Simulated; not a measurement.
**BH₃+ (doublet): PBE, revPBE, r2SCAN, PBE0, B3LYP, wB97M-V, B2PLYP, RPA-PBE over vertical spin and charge gaps, aug-cc-pVDZ**

Aim: run BH₃+ (doublet) with these functionals over vertical spin and charge gaps, and hold them against the top wave-function level at the same points.

The runs use an electronic-structure code, Gaussian basis; aug-cc-pVDZ, all electrons in the functionals, frozen cores in the correlation of double hybrids and RPA.

The runs, in order: PBE, revPBE, r2SCAN, PBE0, B3LYP, wB97M-V, B2PLYP, RPA-PBE, at charge 1, doublet; charge 0, singlet; charge 0, triplet; charge 1, quartet (not every functional at every point).

16 further runs of the same task are left out: 2 for a known fault of the program, 4 that didn't finish, 10 set aside as unsound or not needed.

### Step 1. The geometry

The geometry is a PBE0/def2-TZVP stationary point (not a proven minimum).

4 atoms, charge 1, spin multiplicity 2.

Atoms are counted from 1 here; the program's logs count them from 0.

Bond lengths: B1–H2 1.276 Å, B1–H3 1.174 Å, B1–H4 1.276 Å. Angles: H2–B1–H3 145.8°, H2–B1–H4 68.5°, H3–B1–H4 145.8°.

Geometry (Å):

```
B     0.0000    0.0000    0.0681
H     0.0000    0.7178   -0.9866
H     0.0000    0.0000    1.2424
H     0.0000   -0.7178   -0.9866
```

No dispersion term is added; wB97M-V holds VV10 nonlocal correlation. B3LYP takes the VWN-RPA correlation.

The geometry shown and the zero of energy belong to the point charge 1, doublet. The yardstick, FCI, and other wave-function levels (R restricted, U unrestricted, valence and pair active spaces) come from earlier runs.

### Step 2. PBE, charge 1, doublet

Contents of in.yaml:

```yaml
crystal:
  periodic: [false, false, false]
  atoms:
    - {symbol: B, position_ang: [0.000000, 0.000000, 0.068140]}
    - {symbol: H, position_ang: [0.000000, 0.717784, -0.986606]}
    - {symbol: H, position_ang: [0.000000, 0.000000, 1.242354]}
    - {symbol: H, position_ang: [0.000000, -0.717784, -0.986606]}
basis:
  gaussian: {orbitals: aug-cc-pVDZ}
total_charge: 1
magnetization: {spin_polarized: true, initial_magnetization: 1}
hamiltonian: {xc: {name: PBE}}
output: {orbitals: {seedname: orbitals}}
```

Launch:

```bash
> dft run in.yaml --threads 1 --pin off --events-out ev --progress --plain --max-ram 2393MiB
```

Output:

```text
Functional definition: PBE
  name "PBE"
  cite "Perdew, Burke & Ernzerhof, Phys. Rev. Lett. 77, 3865 (1996) doi:10.1103/PhysRevLett.77.3865"
  parent pbe
  parameter kappa = 0.804
  parameter beta = 0.06672455060314922
  exchange = pbe_x(kappa = kappa, mu = beta*pi^2/3)
  correlation = pbe_c(beta = beta)
399 factors; their error is unknown
mean field evaluation 1: about -709.0983 eV, gradient 1.3e1 eV
mean field evaluation 2: about -709.9317 eV, gradient 8.7e0 eV
mean field evaluation 4: about -710.5131 eV, gradient 7.3e-2 eV
mean field evaluation 8: about -710.4963 eV, gradient 1.3e-3 eV
mean field -710.49626767 eV, -26.1102562451 hartree, gradient 1.6e-5 eV, S^2 0.752974; 0 other end points of the search recorded, 0 dependent functions left out
reference -710.49629827 eV, -26.1102573698 hartree; 4, 3 occupied and 46, 47 virtual orbitals, 399 factors
Total energy: -710.49629827 eV, -26.1102573698 hartree
```

It took 0.45 s on 1 thread of Intel Xeon Platinum 8488C, shared host.

From the report: ⟨S²⟩ of the determinant 0.753 (pure doublet: 0.75).

### Step 3. PBE, charge 0, singlet

Changes to in.yaml since step 2:

```diff
@@ -9,4 +9,2 @@
   gaussian: {orbitals: aug-cc-pVDZ}
-total_charge: 1
-magnetization: {spin_polarized: true, initial_magnetization: 1}
 hamiltonian: {xc: {name: PBE}}
```

The command is unchanged.

Output, shortened:

```text
Functional definition: PBE
  name "PBE"
  cite "Perdew, Burke & Ernzerhof, Phys. Rev. Lett. 77, 3865 (1996) doi:10.1103/PhysRevLett.77.3865"
  parent pbe
[...]
399 factors; their error is unknown
[...]
mean field -720.75308967 eV, -26.4871875015 hartree, gradient 1.4e-5 eV, S^2 0.000000; 0 other end points of the search recorded, 0 dependent functions left out
reference -720.75315299 eV, -26.4871898284 hartree; 4, 4 occupied and 46, 46 virtual orbitals, 399 factors
Total energy: -720.75315299 eV, -26.4871898284 hartree
```

Wall time 0.3 s (1 thread of Intel Xeon Platinum 8488C, shared host).

From charge 1, doublet: -236.5 kcal/mol.

### Step 4. PBE, charge 0, triplet

Changes to in.yaml since step 3:

```diff
@@ -9,2 +9,3 @@
   gaussian: {orbitals: aug-cc-pVDZ}
+magnetization: {spin_polarized: true, initial_magnetization: 2}
 hamiltonian: {xc: {name: PBE}}
```

The command is unchanged.

Output, shortened:

```text
Functional definition: PBE
  name "PBE"
  cite "Perdew, Burke & Ernzerhof, Phys. Rev. Lett. 77, 3865 (1996) doi:10.1103/PhysRevLett.77.3865"
  parent pbe
[...]
399 factors; their error is unknown
[...]
mean field -718.50974934 eV, -26.4047462648 hartree, gradient 7.1e-6 eV, S^2 2.006648; 0 other end points of the search recorded, 0 dependent functions left out
reference -718.50983407 eV, -26.4047493788 hartree; 5, 3 occupied and 45, 47 virtual orbitals, 399 factors
Total energy: -718.50983407 eV, -26.4047493788 hartree
```

It took 0.54 s on 1 thread of Intel Xeon Platinum 8488C, shared host.

From the report: ⟨S²⟩ of the determinant 2.007 (pure triplet: 2.00).

From charge 1, doublet: -184.8 kcal/mol.

### Step 5. PBE, charge 1, quartet

Changes to in.yaml since step 4:

```diff
@@ -9,3 +9,4 @@
   gaussian: {orbitals: aug-cc-pVDZ}
-magnetization: {spin_polarized: true, initial_magnetization: 2}
+total_charge: 1
+magnetization: {spin_polarized: true, initial_magnetization: 3}
 hamiltonian: {xc: {name: PBE}}
```

Same command.

Output, shortened:

```text
Functional definition: PBE
  name "PBE"
  cite "Perdew, Burke & Ernzerhof, Phys. Rev. Lett. 77, 3865 (1996) doi:10.1103/PhysRevLett.77.3865"
  parent pbe
[...]
399 factors; their error is unknown
[...]
mean field -704.40743623 eV, -25.8864958170 hartree, gradient 2.4e-5 eV, S^2 3.751136; 0 other end points of the search recorded, 0 dependent functions left out
reference -704.40746749 eV, -25.8864969659 hartree; 5, 2 occupied and 45, 48 virtual orbitals, 399 factors
Total energy: -704.40746749 eV, -25.8864969659 hartree
```

Run time: 0.6 s. Hardware: 1 thread of Intel Xeon Platinum 8488C, shared host.

From the report: ⟨S²⟩ of the determinant 3.751 (pure quartet: 3.75).

From charge 1, doublet: +140.4 kcal/mol.

### Step 6. revPBE, charge 1, doublet

Changes to in.yaml since step 5:

```diff
@@ -10,4 +10,3 @@
 total_charge: 1
-magnetization: {spin_polarized: true, initial_magnetization: 3}
-hamiltonian: {xc: {name: PBE}}
-output: {orbitals: {seedname: orbitals}}
+magnetization: {spin_polarized: true, initial_magnetization: 1}
+hamiltonian: {xc: {name: revPBE}}
```

Same command.

Output, shortened:

```text
Functional definition: revPBE
  name "revPBE"
  cite "Zhang & Yang, Phys. Rev. Lett. 80, 890 (1998) doi:10.1103/PhysRevLett.80.890"
  cite "Perdew, Burke & Ernzerhof, Phys. Rev. Lett. 77, 3865 (1996) doi:10.1103/PhysRevLett.77.3865"
[...]
399 factors; their error is unknown
[...]
mean field -711.86800766 eV, -26.1606667599 hartree, gradient 1.6e-5 eV, S^2 0.753160; 0 other end points of the search recorded, 0 dependent functions left out
reference -711.86804432 eV, -26.1606681073 hartree; 4, 3 occupied and 46, 47 virtual orbitals, 399 factors
Total energy: -711.86804432 eV, -26.1606681073 hartree
```

Wall time 0.45 s (1 thread of Intel Xeon Platinum 8488C, shared host).

From the report: ⟨S²⟩ of the determinant 0.753 (pure doublet: 0.75).

### Step 7. revPBE, charge 0, singlet

Changes to in.yaml since step 6:

```diff
@@ -9,4 +9,2 @@
   gaussian: {orbitals: aug-cc-pVDZ}
-total_charge: 1
-magnetization: {spin_polarized: true, initial_magnetization: 1}
 hamiltonian: {xc: {name: revPBE}}
```

Launched as before.

Output, shortened:

```text
Functional definition: revPBE
  name "revPBE"
  cite "Zhang & Yang, Phys. Rev. Lett. 80, 890 (1998) doi:10.1103/PhysRevLett.80.890"
  cite "Perdew, Burke & Ernzerhof, Phys. Rev. Lett. 77, 3865 (1996) doi:10.1103/PhysRevLett.77.3865"
[...]
399 factors; their error is unknown
[...]
mean field -722.10552039 eV, -26.5368884135 hartree, gradient 1.7e-5 eV, S^2 0.000000; 0 other end points of the search recorded, 0 dependent functions left out
reference -722.10560003 eV, -26.5368913403 hartree; 4, 4 occupied and 46, 46 virtual orbitals, 399 factors
Total energy: -722.10560003 eV, -26.5368913403 hartree
```

Run time: 0.27 s. Hardware: 1 thread of Intel Xeon Platinum 8488C, shared host.

From charge 1, doublet: -236.1 kcal/mol.

### Step 8. r2SCAN, charge 1, doublet

Changes to in.yaml since step 7:

```diff
@@ -9,2 +9,5 @@
   gaussian: {orbitals: aug-cc-pVDZ}
-hamiltonian: {xc: {name: revPBE}}
+total_charge: 1
+magnetization: {spin_polarized: true, initial_magnetization: 1}
+hamiltonian: {xc: {name: r2SCAN}}
+output: {forces: true}
```

The command is unchanged.

Output:

```text
Functional definition: r2SCAN
  name "r2SCAN"
  cite "Furness, Kaplan, Ning, Perdew & Sun, J. Phys. Chem. Lett. 11, 8208 (2020) doi:10.1021/acs.jpclett.0c02405"
  cite "Furness, Kaplan, Ning, Perdew & Sun, J. Phys. Chem. Lett. 11, 9248 (2020) doi:10.1021/acs.jpclett.0c03077"
  parent r2scan
  parameter k0 = 0.174
  parameter k1 = 0.065
  parameter a1 = 4.9479
  exchange = r2scan_x(k0 = k0, k1 = k1, a1 = a1)
  correlation = r2scan_c
399 factors; their error is unknown
mean field evaluation 1: about -710.4141 eV, gradient 1.1e1 eV
mean field evaluation 2: about -711.1391 eV, gradient 6.0e0 eV
mean field evaluation 4: about -711.4046 eV, gradient 9.5e-2 eV
mean field evaluation 8: about -711.3874 eV, gradient 1.1e-3 eV
mean field -711.38739802 eV, -26.1430046816 hartree, gradient 4.3e-5 eV, S^2 0.756082; 0 other end points of the search recorded, 0 dependent functions left out
the calculation of the forces begins
reference -711.38740739 eV, -26.1430050257 hartree; 4, 3 occupied and 46, 47 virtual orbitals, 399 factors
Total energy: -711.38740739 eV, -26.1430050257 hartree
Atom 0 at     0.000000     0.000000     0.068140 Å, force     0.000000    -0.000000     0.068300 eV/Å
Atom 1 at     0.000000     0.717784    -0.986606 Å, force    -0.000000     0.083230    -0.134966 eV/Å
Atom 2 at     0.000000     0.000000     1.242354 Å, force     0.000000    -0.000000     0.201631 eV/Å
Atom 3 at     0.000000    -0.717784    -0.986606 Å, force    -0.000000    -0.083230    -0.134966 eV/Å
Dipole moment:    -0.000000    -0.000000    -0.240948 e Å
```

It took 0.99 s on 1 thread of Intel Xeon Platinum 8488C, shared host.

From the report: ⟨S²⟩ of the determinant 0.756 (pure doublet: 0.75).

### Step 9. r2SCAN, charge 0, singlet

Changes to in.yaml since step 8:

```diff
@@ -9,5 +9,2 @@
   gaussian: {orbitals: aug-cc-pVDZ}
-total_charge: 1
-magnetization: {spin_polarized: true, initial_magnetization: 1}
 hamiltonian: {xc: {name: r2SCAN}}
-output: {forces: true}
```

Launched as before.

Output, shortened:

```text
Functional definition: r2SCAN
  name "r2SCAN"
  cite "Furness, Kaplan, Ning, Perdew & Sun, J. Phys. Chem. Lett. 11, 8208 (2020) doi:10.1021/acs.jpclett.0c02405"
  cite "Furness, Kaplan, Ning, Perdew & Sun, J. Phys. Chem. Lett. 11, 9248 (2020) doi:10.1021/acs.jpclett.0c03077"
  parent r2scan
[...]
399 factors; their error is unknown
[...]
mean field -721.58379445 eV, -26.5177153391 hartree, gradient 3.7e-5 eV, S^2 0.000000; 0 other end points of the search recorded, 0 dependent functions left out
reference -721.58381426 eV, -26.5177160671 hartree; 4, 4 occupied and 46, 46 virtual orbitals, 399 factors
Total energy: -721.58381426 eV, -26.5177160671 hartree
```

Run time: 0.54 s. Hardware: 1 thread of Intel Xeon Platinum 8488C, shared host.

From charge 1, doublet: -235.1 kcal/mol.

### Step 10. r2SCAN, charge 0, triplet

Changes to in.yaml since step 9:

```diff
@@ -9,2 +9,3 @@
   gaussian: {orbitals: aug-cc-pVDZ}
+magnetization: {spin_polarized: true, initial_magnetization: 2}
 hamiltonian: {xc: {name: r2SCAN}}
```

The command is unchanged.

Output, shortened:

```text
Functional definition: r2SCAN
  name "r2SCAN"
  cite "Furness, Kaplan, Ning, Perdew & Sun, J. Phys. Chem. Lett. 11, 8208 (2020) doi:10.1021/acs.jpclett.0c02405"
  cite "Furness, Kaplan, Ning, Perdew & Sun, J. Phys. Chem. Lett. 11, 9248 (2020) doi:10.1021/acs.jpclett.0c03077"
  parent r2scan
[...]
399 factors; their error is unknown
[...]
mean field -719.41456143 eV, -26.4379974958 hartree, gradient 1.2e-5 eV, S^2 2.013390; 0 other end points of the search recorded, 0 dependent functions left out
reference -719.41459934 eV, -26.4379988891 hartree; 5, 3 occupied and 45, 47 virtual orbitals, 399 factors
Total energy: -719.41459934 eV, -26.4379988891 hartree
```

It took 0.99 s on 1 thread of Intel Xeon Platinum 8488C, shared host.

From the report: ⟨S²⟩ of the determinant 2.013 (pure triplet: 2.00).

From charge 1, doublet: -185.1 kcal/mol.

### Step 11. r2SCAN, charge 1, quartet

Changes to in.yaml since step 10:

```diff
@@ -9,3 +9,4 @@
   gaussian: {orbitals: aug-cc-pVDZ}
-magnetization: {spin_polarized: true, initial_magnetization: 2}
+total_charge: 1
+magnetization: {spin_polarized: true, initial_magnetization: 3}
 hamiltonian: {xc: {name: r2SCAN}}
```

Launched as before.

Output, shortened:

```text
Functional definition: r2SCAN
  name "r2SCAN"
  cite "Furness, Kaplan, Ning, Perdew & Sun, J. Phys. Chem. Lett. 11, 8208 (2020) doi:10.1021/acs.jpclett.0c02405"
  cite "Furness, Kaplan, Ning, Perdew & Sun, J. Phys. Chem. Lett. 11, 9248 (2020) doi:10.1021/acs.jpclett.0c03077"
  parent r2scan
[...]
399 factors; their error is unknown
[...]
mean field -705.32295356 eV, -25.9201404583 hartree, gradient 3.4e-5 eV, S^2 3.752813; 0 other end points of the search recorded, 0 dependent functions left out
reference -705.32296367 eV, -25.9201408298 hartree; 5, 2 occupied and 45, 48 virtual orbitals, 399 factors
Total energy: -705.32296367 eV, -25.9201408298 hartree
```

Wall time 0.9 s (1 thread of Intel Xeon Platinum 8488C, shared host).

From the report: ⟨S²⟩ of the determinant 3.753 (pure quartet: 3.75).

From charge 1, doublet: +139.8 kcal/mol.

### Step 12. PBE0, charge 1, doublet

Changes to in.yaml since step 11:

```diff
@@ -10,3 +10,4 @@
 total_charge: 1
-magnetization: {spin_polarized: true, initial_magnetization: 3}
-hamiltonian: {xc: {name: r2SCAN}}
+magnetization: {spin_polarized: true, initial_magnetization: 1}
+hamiltonian: {xc: {name: PBE0}}
+output: {forces: true, orbitals: {seedname: orbitals}}
```

Launched as before.

Output, shortened:

```text
Functional definition: PBE0
  name "PBE0"
  cite "Adamo & Barone, J. Chem. Phys. 110, 6158 (1999) doi:10.1063/1.478522"
  cite "Perdew, Burke & Ernzerhof, Phys. Rev. Lett. 77, 3865 (1996) doi:10.1103/PhysRevLett.77.3865"
  parent pbe
[...]
399 factors; their error is unknown
[...]
mean field -710.81207028 eV, -26.1218617769 hartree, gradient 3.2e-5 eV, S^2 0.753933; 0 other end points of the search recorded, 0 dependent functions left out
[...]
Total energy: -710.81209066 eV, -26.1218625261 hartree
Atom 0 at     0.000000     0.000000     0.068140 Å, force    -0.000000     0.000000     0.031348 eV/Å
Atom 1 at     0.000000     0.717784    -0.986606 Å, force     0.000000     0.085387    -0.139140 eV/Å
Atom 2 at     0.000000     0.000000     1.242354 Å, force     0.000000    -0.000000     0.246932 eV/Å
Atom 3 at     0.000000    -0.717784    -0.986606 Å, force     0.000000    -0.085387    -0.139140 eV/Å
Dipole moment:    -0.000000    -0.000000    -0.240518 e Å
```

Run time: 0.54 s. Hardware: 1 thread of Intel Xeon Platinum 8488C, shared host.

From the report: ⟨S²⟩ of the determinant 0.754 (pure doublet: 0.75).

### Step 13. PBE0, charge 0, singlet

Changes to in.yaml since step 12:

```diff
@@ -9,5 +9,3 @@
   gaussian: {orbitals: aug-cc-pVDZ}
-total_charge: 1
-magnetization: {spin_polarized: true, initial_magnetization: 1}
 hamiltonian: {xc: {name: PBE0}}
-output: {forces: true, orbitals: {seedname: orbitals}}
+output: {orbitals: {seedname: orbitals}}
```

Same command.

Output, shortened:

```text
Functional definition: PBE0
  name "PBE0"
  cite "Adamo & Barone, J. Chem. Phys. 110, 6158 (1999) doi:10.1063/1.478522"
  cite "Perdew, Burke & Ernzerhof, Phys. Rev. Lett. 77, 3865 (1996) doi:10.1103/PhysRevLett.77.3865"
  parent pbe
[...]
399 factors; their error is unknown
[...]
mean field -721.05855744 eV, -26.4984132350 hartree, gradient 7.9e-5 eV, S^2 0.000000; 0 other end points of the search recorded, 0 dependent functions left out
reference -721.05860008 eV, -26.4984148020 hartree; 4, 4 occupied and 46, 46 virtual orbitals, 399 factors
Total energy: -721.05860008 eV, -26.4984148020 hartree
```

Wall time 0.3 s (1 thread of Intel Xeon Platinum 8488C, shared host).

From charge 1, doublet: -236.3 kcal/mol.

### Step 14. PBE0, charge 0, triplet

Changes to in.yaml since step 13:

```diff
@@ -9,2 +9,3 @@
   gaussian: {orbitals: aug-cc-pVDZ}
+magnetization: {spin_polarized: true, initial_magnetization: 2}
 hamiltonian: {xc: {name: PBE0}}
```

Launched as before.

Output, shortened:

```text
Functional definition: PBE0
  name "PBE0"
  cite "Adamo & Barone, J. Chem. Phys. 110, 6158 (1999) doi:10.1063/1.478522"
  cite "Perdew, Burke & Ernzerhof, Phys. Rev. Lett. 77, 3865 (1996) doi:10.1103/PhysRevLett.77.3865"
  parent pbe
[...]
399 factors; their error is unknown
[...]
mean field -718.75930217 eV, -26.4139171623 hartree, gradient 7.5e-5 eV, S^2 2.008264; 0 other end points of the search recorded, 0 dependent functions left out
reference -718.75936482 eV, -26.4139194645 hartree; 5, 3 occupied and 45, 47 virtual orbitals, 399 factors
Total energy: -718.75936482 eV, -26.4139194645 hartree
```

Wall time 0.54 s (1 thread of Intel Xeon Platinum 8488C, shared host).

From the report: ⟨S²⟩ of the determinant 2.008 (pure triplet: 2.00).

From charge 1, doublet: -183.3 kcal/mol.

### Step 15. PBE0, charge 1, quartet

Changes to in.yaml since step 14:

```diff
@@ -9,3 +9,4 @@
   gaussian: {orbitals: aug-cc-pVDZ}
-magnetization: {spin_polarized: true, initial_magnetization: 2}
+total_charge: 1
+magnetization: {spin_polarized: true, initial_magnetization: 3}
 hamiltonian: {xc: {name: PBE0}}
```

Same command.

Output, shortened:

```text
Functional definition: PBE0
  name "PBE0"
  cite "Adamo & Barone, J. Chem. Phys. 110, 6158 (1999) doi:10.1063/1.478522"
  cite "Perdew, Burke & Ernzerhof, Phys. Rev. Lett. 77, 3865 (1996) doi:10.1103/PhysRevLett.77.3865"
  parent pbe
[...]
399 factors; their error is unknown
[...]
mean field -704.59236954 eV, -25.8932919906 hartree, gradient 4.2e-5 eV, S^2 3.751340; 0 other end points of the search recorded, 0 dependent functions left out
reference -704.59239092 eV, -25.8932927765 hartree; 5, 2 occupied and 45, 48 virtual orbitals, 399 factors
Total energy: -704.59239092 eV, -25.8932927765 hartree
```

It took 0.57 s on 1 thread of Intel Xeon Platinum 8488C, shared host.

From the report: ⟨S²⟩ of the determinant 3.751 (pure quartet: 3.75).

From charge 1, doublet: +143.4 kcal/mol.

### Step 16. B3LYP, charge 1, doublet

Changes to in.yaml since step 15:

```diff
@@ -10,4 +10,3 @@
 total_charge: 1
-magnetization: {spin_polarized: true, initial_magnetization: 3}
-hamiltonian: {xc: {name: PBE0}}
-output: {orbitals: {seedname: orbitals}}
+magnetization: {spin_polarized: true, initial_magnetization: 1}
+hamiltonian: {xc: {name: B3LYP}}
```

The command is unchanged.

Output, shortened:

```text
Functional definition: B3LYP
  name "B3LYP"
  cite "Stephens, Devlin, Chabalowski & Frisch, J. Phys. Chem. 98, 11623 (1994) doi:10.1021/j100096a001"
  cite "Becke, Phys. Rev. A 38, 3098 (1988) doi:10.1103/PhysRevA.38.3098"
  cite "Lee, Yang & Parr, Phys. Rev. B 37, 785 (1988) doi:10.1103/PhysRevB.37.785"
  cite "Vosko, Wilk & Nusair, Can. J. Phys. 58, 1200 (1980) doi:10.1139/p80-159"
[...]
399 factors; their error is unknown
[...]
mean field -712.16837984 eV, -26.1717052340 hartree, gradient 2.9e-5 eV, S^2 0.753198; 0 other end points of the search recorded, 0 dependent functions left out
reference -712.16857003 eV, -26.1717122234 hartree; 4, 3 occupied and 46, 47 virtual orbitals, 399 factors
Total energy: -712.16857003 eV, -26.1717122234 hartree
```

Run time: 0.66 s. Hardware: 1 thread of Intel Xeon Platinum 8488C, shared host.

From the report: ⟨S²⟩ of the determinant 0.753 (pure doublet: 0.75).

### Step 17. B3LYP, charge 0, singlet

Changes to in.yaml since step 16:

```diff
@@ -9,4 +9,2 @@
   gaussian: {orbitals: aug-cc-pVDZ}
-total_charge: 1
-magnetization: {spin_polarized: true, initial_magnetization: 1}
 hamiltonian: {xc: {name: B3LYP}}
```

Launched as before.

Output, shortened:

```text
Functional definition: B3LYP
  name "B3LYP"
  cite "Stephens, Devlin, Chabalowski & Frisch, J. Phys. Chem. 98, 11623 (1994) doi:10.1021/j100096a001"
  cite "Becke, Phys. Rev. A 38, 3098 (1988) doi:10.1103/PhysRevA.38.3098"
  cite "Lee, Yang & Parr, Phys. Rev. B 37, 785 (1988) doi:10.1103/PhysRevB.37.785"
  cite "Vosko, Wilk & Nusair, Can. J. Phys. 58, 1200 (1980) doi:10.1139/p80-159"
[...]
399 factors; their error is unknown
[...]
mean field -722.54397465 eV, -26.5530013105 hartree, gradient 8.7e-5 eV, S^2 0.000000; 0 other end points of the search recorded, 0 dependent functions left out
reference -722.54422502 eV, -26.5530105114 hartree; 4, 4 occupied and 46, 46 virtual orbitals, 399 factors
Total energy: -722.54422502 eV, -26.5530105114 hartree
```

It took 0.33 s on 1 thread of Intel Xeon Platinum 8488C, shared host.

From charge 1, doublet: -239.3 kcal/mol.

### Step 18. B3LYP, charge 0, triplet

Changes to in.yaml since step 17:

```diff
@@ -9,2 +9,3 @@
   gaussian: {orbitals: aug-cc-pVDZ}
+magnetization: {spin_polarized: true, initial_magnetization: 2}
 hamiltonian: {xc: {name: B3LYP}}
```

Launched as before.

Output, shortened:

```text
Functional definition: B3LYP
  name "B3LYP"
  cite "Stephens, Devlin, Chabalowski & Frisch, J. Phys. Chem. 98, 11623 (1994) doi:10.1021/j100096a001"
  cite "Becke, Phys. Rev. A 38, 3098 (1988) doi:10.1103/PhysRevA.38.3098"
  cite "Lee, Yang & Parr, Phys. Rev. B 37, 785 (1988) doi:10.1103/PhysRevB.37.785"
  cite "Vosko, Wilk & Nusair, Can. J. Phys. 58, 1200 (1980) doi:10.1139/p80-159"
[...]
399 factors; their error is unknown
[...]
mean field -720.04476407 eV, -26.4611570158 hartree, gradient 1.6e-5 eV, S^2 2.005945; 0 other end points of the search recorded, 0 dependent functions left out
reference -720.04503758 eV, -26.4611670670 hartree; 5, 3 occupied and 45, 47 virtual orbitals, 399 factors
Total energy: -720.04503758 eV, -26.4611670670 hartree
```

Run time: 0.63 s. Hardware: 1 thread of Intel Xeon Platinum 8488C, shared host.

From the report: ⟨S²⟩ of the determinant 2.006 (pure triplet: 2.00).

From charge 1, doublet: -181.6 kcal/mol.

(Continued in part 2 of 2.)
